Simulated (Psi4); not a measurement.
**C2H2F2 (vinylidene fluoride): M06-L/aug-cc-pVDZ**

Aim: the vertical ionisation energy of C2H2F2 (vinylidene fluoride) at M06-L/aug-cc-pVDZ, from 2 runs. 

The calculation is run with Psi4 1.11.

2 further runs of the same task are left out: 2 set aside as unsound or not needed.

**Experimental background.**

NIST CCCBDB quotes, for the gas: dipole moment 1.38 D.

The runs below are set against these values where they give the same quantity.

### 1 Starting point

The species is C2H2F2 (6 atoms), meant as a singlet with charge 0. As SMILES, `C=C(F)F`. The shape is that of a PBE0-D4/def2-TZVP optimisation.

Bond lengths: C1–C2 1.315 Å, C2–F3 1.313 Å, C2–F4 1.313 Å, C1–H5 1.079 Å, C1–H6 1.079 Å. Angles: C1–C2–F3 125.2°, C1–C2–F4 125.2°, F3–C2–F4 109.6°, C2–C1–H5 119.7°, C2–C1–H6 119.7°, H5–C1–H6 120.6°.

### 2 Energy and forces at M06-L/aug-cc-pVDZ

File job.py:

```python
import psi4

psi4.set_memory('1600 MB')
psi4.set_num_threads(1)
psi4.set_output_file('psi4.out', False)

mol = psi4.geometry("""
C     -0.115900     0.471000    -0.544400
C      0.105000    -0.394600     0.420100
F     -0.454900    -0.363600     1.607600
F      0.919200    -1.422100     0.343000
H      0.394200     0.360600    -1.488400
H     -0.805600     1.284800    -0.384200
symmetry c1
no_reorient
no_com
""")

psi4.set_options({
    'basis': 'aug-cc-pVDZ',
    'puream': True,
    'e_convergence': 1e-09,
    'd_convergence': 1e-08,
    'scf_type': 'pk',
    'dft_radial_points': 99,
    'dft_spherical_points': 590,
})

e = psi4.gradient("m06-l", molecule=mol)
print('gradient / Eh bohr^-1')
print(e.np.round(6))
```

Command:

```
$ python job.py
```

psi4.out:

```text
[...]
  Running in c1 symmetry.
[...]
  Nuclear repulsion =  118.253191627133290
[...]
  Multiplicity = 1
[...]
  Nalpha       = 16
  Nbeta        = 16
[...]
    Number of basis functions: 110
[...]
   @RKS iter   1:  -276.76878189871883   -1.26749e-01   6.88235e-03 DIIS/ADIIS
[...]
   @RKS iter  11:  -277.06422917787398   -2.21689e-12   3.23026e-09 DIIS
[...]
    Orbital Energies [Eh]
    ---------------------
    Doubly Occupied:
       1A    -24.567893     2A    -24.567887     3A    -10.234468
       4A    -10.067584     5A     -1.286738     6A     -1.229328
       7A     -0.756529     8A     -0.616172     9A     -0.555571
      10A     -0.491003    11A     -0.489474    12A     -0.413820
      13A     -0.412956    14A     -0.400398    15A     -0.378747
      16A     -0.245300
[...]
  @RKS Final Energy:  -277.06422917787398
   => Energetics <=
    Nuclear Repulsion Energy =            118.2531916271332904
    One-Electron Energy =                -616.2180278796163293
    Two-Electron Energy =                 253.3810198741564363
    DFT Exchange-Correlation Energy =     -32.4804127995473593
    Empirical Dispersion Energy =           0.0000000000000000
    VV10 Nonlocal Energy =                  0.0000000000000000
    Total Energy =                       -277.0642291778739832
[...]
 Multipole Moments:
 ------------------------------------------------------------------------------------
     Multipole            Electronic (a.u.)      Nuclear  (a.u.)        Total (a.u.)
 ------------------------------------------------------------------------------------
 L = 1.  Multiply by 2.5417464519 to convert [e a0] to [Debye]
 Dipole X            :         -7.0690733            6.9955771           -0.0734962
 Dipole Y            :         26.6826505          -26.3947497            0.2879008
 Dipole Z            :        -28.5476655           28.2268391           -0.3208264
 Magnitude           :                                                    0.4372850
[...]
  -Total Gradient:
     Atom            X                  Y                   Z
    ------   -----------------  -----------------  -----------------
       1        0.001343204123    -0.005206550205     0.005779538634
       2        0.000465857095    -0.001826456376     0.002033806725
       3        0.004715270939     0.000190197827    -0.010758128946
       4       -0.007139183319     0.009317006412     0.000158540895
       5       -0.001610004264     0.000226385365     0.003181244629
       6        0.002230843567    -0.002723666268    -0.000369546245
[...]
```

The script printed:

```text
gradient / Eh bohr^-1
[[ 0.001343 -0.005207  0.00578 ]
 [ 0.000466 -0.001826  0.002034]
 [ 0.004715  0.00019  -0.010758]
 [-0.007139  0.009317  0.000159]
 [-0.00161   0.000226  0.003181]
 [ 0.002231 -0.002724 -0.00037 ]]
```

Run time: 47 s. Hardware: 1 thread of Intel Xeon Platinum 8488C (Sapphire Rapids), shared host; peak memory 0.55 GiB.

### 3 The doublet cation: the energy at UM06-L/aug-cc-pVDZ

File c2h2f2.json:

```json
{
 "schema_name": "qcschema_input",
 "schema_version": 1,
 "molecule": {
  "schema_name": "qcschema_molecule",
  "schema_version": 2,
  "symbols": ["C", "C", "F", "F", "H", "H"],
  "geometry": [-0.21901926, 0.890061, -1.0287669, 0.19842124, -0.74568593, 0.79387394, -0.85963641, -0.68710442, 3.03792372, 1.73703625, -2.68737952, 0.64817606, 0.74493004, 0.68143524, -2.81266836, -1.52236337, 2.42792012, -0.72603278],
  "molecular_charge": 1,
  "molecular_multiplicity": 2,
  "fix_symmetry": "c1"
 },
 "driver": "energy",
 "model": {
  "method": "m06-l",
  "basis": "aug-cc-pVDZ"
 },
 "keywords": {
  "reference": "uks",
  "puream": true,
  "e_convergence": 1e-09,
  "d_convergence": 1e-08,
  "scf_type": "pk",
  "dft_radial_points": 99,
  "dft_spherical_points": 590,
  "maxiter": 200,
  "scf_properties": ["MAYER_INDICES", "LOWDIN_CHARGES", "QUADRUPOLE"]
 }
}
```

Command:

```
$ psi4 --qcschema c2h2f2.json -n 1 --memory 1600MB
```

stdout:

```text
[...]
  Running in c1 symmetry.
[...]
  Nuclear repulsion =  118.253191779495239
[...]
  Multiplicity = 2
[...]
  Nalpha       = 16
  Nbeta        = 15
[...]
    Number of basis functions: 110
[...]
   @UKS iter   1:  -276.56239330351781    7.96400e-02   4.33265e-03 ADIIS/DIIS
[...]
   @UKS iter  13:  -276.68509049829311   -6.25278e-13   3.06902e-09 DIIS
[...]
   @S^2 Observed:                7.532894259E-01
[...]
    Orbital Energies [Eh]
    ---------------------
    Alpha Occupied:
       1A    -24.866128     2A    -24.866122     3A    -10.576251
       4A    -10.416319     5A     -1.576427     6A     -1.516882
       7A     -1.100884     8A     -0.905360     9A     -0.843946
      10A     -0.791594    11A     -0.788975    12A     -0.708045
      13A     -0.699321    14A     -0.690846    15A     -0.661684
      16A     -0.585199
    Alpha Virtual:
      17A     -0.334295    18A     -0.199272    19A     -0.199191
      20A     -0.155773    21A     -0.127153    22A     -0.118849
      23A     -0.114111    24A     -0.084886    25A     -0.083818
[...]
  @UKS Final Energy:  -276.68509049829311
   => Energetics <=
    Nuclear Repulsion Energy =            118.2531917794952392
    One-Electron Energy =                -606.6609882704235588
    Two-Electron Energy =                 243.8451349849302687
    DFT Exchange-Correlation Energy =     -32.1224289922950277
    Empirical Dispersion Energy =           0.0000000000000000
    VV10 Nonlocal Energy =                  0.0000000000000000
    Total Energy =                       -276.6850904982931070
[...]
 Multipole Moments:
 ------------------------------------------------------------------------------------
     Multipole            Electronic (a.u.)      Nuclear  (a.u.)        Total (a.u.)
 ------------------------------------------------------------------------------------
 L = 1.  Multiply by 2.5417464519 to convert [e a0] to [Debye]
 Dipole X            :          0.5266691           -0.8221528           -0.2954837
 Dipole Y            :         -2.0635284            3.2212958            1.1577674
 Dipole Z            :          2.2993497           -3.5894198           -1.2900701
 Magnitude           :                                                    1.7584131
 L = 2.  Multiply by 1.3450342976 to convert [e a0^2] to [Debye ang]
 Quadrupole XX       :        -48.8396196           35.6947881          -13.1448314
 Quadrupole XY       :         35.2107143          -36.2552577           -1.0445435
[...]
```

The result, in JSON:

```text
{
 "driver": "energy",
 "model": {
  "method": "m06-l",
  "basis": "aug-cc-pVDZ"
 },
 "success": true,
 "return_result": -276.6850904982931,
 "properties": {
  "calcinfo_nbasis": 110,
  "calcinfo_nmo": 110,
  "calcinfo_nalpha": 16,
  "calcinfo_nbeta": 15,
  "calcinfo_natom": 6,
  "nuclear_repulsion_energy": 118.25319177949524,
  "return_energy": -276.6850904982931,
  "scf_one_electron_energy": -606.6609882704236,
  "scf_two_electron_energy": 243.84513498493027,
  "scf_xc_energy": -32.12242899229503,
  "scf_dipole_moment": [-0.29548368032897443, 1.1577673982842644, -1.2900700871220514],
  "scf_total_energy": -276.6850904982931,
  "scf_iterations": 13
 }
}
```

Wall time 60 s (1 thread of Intel Xeon Platinum 8488C (Sapphire Rapids), shared host); peak memory 0.55 GiB.

### 4 What came out

Level: M06-L/aug-cc-pVDZ.

```
                                          quantity          value
                      singlet C2H2F2: total energy  -277.06423 Eh
                     singlet C2H2F2: dipole moment         1.11 D
                       singlet C2H2F2: HOMO energy       -6.67 eV
                       singlet C2H2F2: LUMO energy       -0.34 eV
                     singlet C2H2F2: HOMO–LUMO gap        6.33 eV
          singlet C2H2F2: largest force on an atom     0.604 eV/Å
                      doublet cation: total energy  -276.68509 Eh
doublet cation: HOMO energy (highest over α and β)      -15.92 eV
 doublet cation: LUMO energy (lowest over α and β)      -13.78 eV
                              doublet cation: ⟨S²⟩          0.753
vertical ionisation energy (to the doublet cation)      10.317 eV
```

What this shows: The vertical ionisation energy comes to 10.32 eV (238 kcal/mol). The largest force (singlet C2H2F2) is 0.60 eV/Å: the shape isn't a stationary point for this species at this level. −ε(HOMO) before ionisation, 6.67 eV, is 3.64 eV below this ionisation energy. At M06-L/aug-cc-pVDZ: The measured dipole moment is 1.38 D (NIST CCCBDB); the computed value is 0.27 D (19 %) too low.
